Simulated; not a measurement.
# CH₃Si (quartet): inputs that go wrong

2 inputs are run for CH₃Si (quartet) as typed; the log has to tell whether the result can be used and what must change.

Program: an electronic-structure code, Gaussian basis. Level of theory: the settings change from run to run. These are calculated values, not measurements.

17 further runs of the same task are left out: 6 that didn't finish, 11 set aside as unsound or not needed.

## 1. What is computed

The geometry is a PBE0/def2-TZVP stationary point (not a proven minimum) of the parent state, kept for this charge and spin.

5 atoms, charge 0, spin multiplicity 4.

Atoms are counted from 1 here; the program's logs count them from 0.

Bond lengths: Si1–C2 1.890 Å, Si1–H3 1.488 Å, Si1–H4 1.488 Å, Si1–H5 1.492 Å. Angles: C2–Si1–H3 112.5°, C2–Si1–H4 112.5°, C2–Si1–H5 101.7°, H3–Si1–H4 109.7°, H3–Si1–H5 110.2°, H4–Si1–H5 110.2°.

Geometry (Å):

```xyz
5

Si   -0.0027    0.0000    0.4927
C     0.0237    0.0000   -1.3968
H     0.6305   -1.2164    1.0698
H     0.6307    1.2163    1.0698
H    -1.4681    0.0001    0.7752
```

## 2. Try 1

Contents of in.yaml:

```yaml
crystal:
  periodic: [false, false, false]
  atoms:
    - {symbol: Si, position_ang: [-0.002716, 0.000000, 0.492711]}
    - {symbol: C, position_ang: [0.023717, -0.000001, -1.396758]}
    - {symbol: H, position_ang: [0.630455, -1.216386, 1.069825]}
    - {symbol: H, position_ang: [0.630650, 1.216284, 1.069826]}
    - {symbol: H, position_ang: [-1.468051, 0.000117, 0.775218]}
basis:
  gaussian: {orbitals: STO-3G}
magnetization: {spin_polarized: false, initial_magnetization: 3}
hamiltonian: {pseudopotentials: {relativity: none}}
correlation: {method: full_ci, electrons: all}
```

The run is started by

```sh
$ dft run in.yaml --threads 1 --pin off --events-out ev --progress --plain --max-ram 2393MiB
```

The program printed:

```text
Error: YAML parse error: error: line 13 column 23: unknown variant `full_ci`, expected one of mp2, rpa, ccsd, ccsd_t, bccd, bccd_t, ccsdt, ccsdt_q, ccsdt_q_b, ccsdtq, fci, sc_nevpt2, fic_nevpt4_sd, fic_mrcisd_q, fic_mrcisd_q_relaxed
  --> <input>:13:23
   |
11 | magnetization: {spin_polarized: false, initial_magnetization: 3}
12 | hamiltonian: {pseudopotentials: {relativity: none}}
13 | correlation: {method: full_ci, electrons: all}
   |                       ^ unknown variant `full_ci`, expected one of mp2, rpa, ccsd, ccsd_t, bccd, bccd_t, ccsdt, ccsdt_q, ccsdt_q_b, ccsdtq, fci, sc_nevpt2, fic_nevpt4_sd, fic_mrcisd_q, fic_mrcisd_q_relaxed
```

It took 0.03 s on 1 thread of Arm Neoverse V1, shared host.

**Diagnosis.** The run was refused. The method's name isn't one that the program knows. Fix: name one from the list in the message.

## 3. Try 2

Contents of in.yaml:

```yaml
crystal:
  periodic: [false, false, false]
  atoms:
    - {symbol: Si, position_ang: [0.073717, -0.000001, -1.396758]}
    - {symbol: C, position_ang: [0.023717, -0.000001, -1.396758]}
    - {symbol: H, position_ang: [0.630455, -1.216386, 1.069825]}
    - {symbol: H, position_ang: [0.630650, 1.216284, 1.069826]}
    - {symbol: H, position_ang: [-1.468051, 0.000117, 0.775218]}
basis:
  gaussian: {orbitals: cc-pVDZ}
magnetization: {spin_polarized: true, initial_magnetization: 3}
hamiltonian: {pseudopotentials: {relativity: none}}
correlation: {method: ccsd, electrons: outside_noble_gas}
```

The command is unchanged.

The program printed:

```text
Functional definition: HF
  name "HF"
  cite "Fock, Z. Phys. 61, 126 (1930) doi:10.1007/BF01340294"
  parent pbe
  exchange = exact_x
  correlation = 0
450 factors; integrals over basis functions are off by at most 5.6e-4 eV
mean field evaluation 1: about 8825.4858 eV, gradient 7.5e1 eV
mean field evaluation 2: about 8824.5781 eV, gradient 7.5e1 eV
mean field evaluation 4: about 8820.2837 eV, gradient 1.8e0 eV
mean field evaluation 8: about 8820.1576 eV, gradient 1.8e-1 eV
mean field evaluation 16: about 8820.1509 eV, gradient 3.1e-6 eV
mean field evaluation 32: about 8820.1592 eV, gradient 5.8e-1 eV
mean field evaluation 64: about 8821.8104 eV, gradient 7.8e-4 eV
mean field evaluation 96: about 8822.8013 eV, gradient 8.6e-4 eV
mean field evaluation 128: about 8822.3051 eV, gradient 1.3e-1 eV
mean field evaluation 160: about 8823.7740 eV, gradient 7.7e-1 eV
a density is far from that of the atoms, so the factors are made again for it
503 factors; integrals over basis functions are off by at most 2.1e-4 eV
mean field evaluation 192: about 8821.1649 eV, gradient 8.8e-1 eV
mean field evaluation 224: about 8821.7515 eV, gradient 9.7e-1 eV
mean field evaluation 256: about 8822.8265 eV, gradient 4.7e-1 eV
mean field evaluation 288: about 8821.8008 eV, gradient 5.7e0 eV
mean field evaluation 320: about 8822.9041 eV, gradient 5.8e-3 eV
mean field evaluation 352: about 8823.7704 eV, gradient 7.0e0 eV
mean field evaluation 384: about 8823.7740 eV, gradient 7.7e-1 eV
mean field 8820.14998061 eV, 324.1345332752 hartree, gradient 2.0e-6 eV, S^2 3.834445; 10 other end points of the search recorded, 0 dependent functions left out
determinant 8820.14998061 eV, 324.1345332752 hartree, with singles and doubles 8818.02204432 eV, 324.0563330589 hartree
determinant 8821.80940521 eV, 324.1955160044 hartree, with singles and doubles 8819.61275499 eV, 324.1147905975 hartree
determinant 8822.30221167 eV, 324.2136263075 hartree, with singles and doubles 8820.08833924 eV, 324.1322679963 hartree
determinant 8822.80037095 eV, 324.2319333237 hartree, with singles and doubles 8820.36177883 eV, 324.1423167159 hartree
determinant 8822.90404725 eV, 324.2357433571 hartree, with singles and doubles 8820.46384721 eV, 324.1460676598 hartree
6 core orbitals not correlated: weight in the atoms' cores, before any rotation towards them, 0.531 or more for the frozen orbitals, at most 0.114 for the correlated occupied ones
reference 8820.14998061 eV, 324.1345332752 hartree; 7, 4 occupied and 34, 37 virtual orbitals, 503 factors
second order -1.68232472 eV of doubles, -0.00000000 eV of singles
cycle   1  -2.12795313 eV  change   -1.7e-5 eV  update   8.3e-4
cycle   2  -2.12828693 eV  change   -3.3e-4 eV  update   5.8e-4
cycle   3  -2.12839734 eV  change   -1.1e-4 eV  update   2.3e-4
cycle   4  -2.12843268 eV  change   -3.5e-5 eV  update   1.2e-4
cycle   5  -2.12850132 eV  change   -6.9e-5 eV  update   4.7e-5
cycle   6  -2.12856082 eV  change   -6.0e-5 eV  update   1.8e-5
cycle   7  -2.12856665 eV  change   -5.8e-6 eV  update   8.7e-6
Total energy: 8818.02141397 eV, 324.0563098936 hartree
```

It took 4.2 s on 1 thread of Arm Neoverse V1, shared host.

What is wrong: The run converged, which proves nothing about the input. One atom lies on top of another. The shortest distance is 0.05 Å, against 1.49 Å in the geometry of step 1. Its energy belongs to another geometry. Fix: restore its position.

## 4. How the runs ended

```
try                level      ended                                               cause    time
  1     'full_ci'/STO-3G    refused  the method's name isn't one that the program knows  0.03 s
  2  CCSD on UHF/cc-pVDZ  converged                     one atom lies on top of another   4.2 s
```

1 refused, 1 converged. The input that converges on a wrong geometry or spin is the dangerous one: no error points at it, so geometry and ⟨S²⟩ have to be checked.
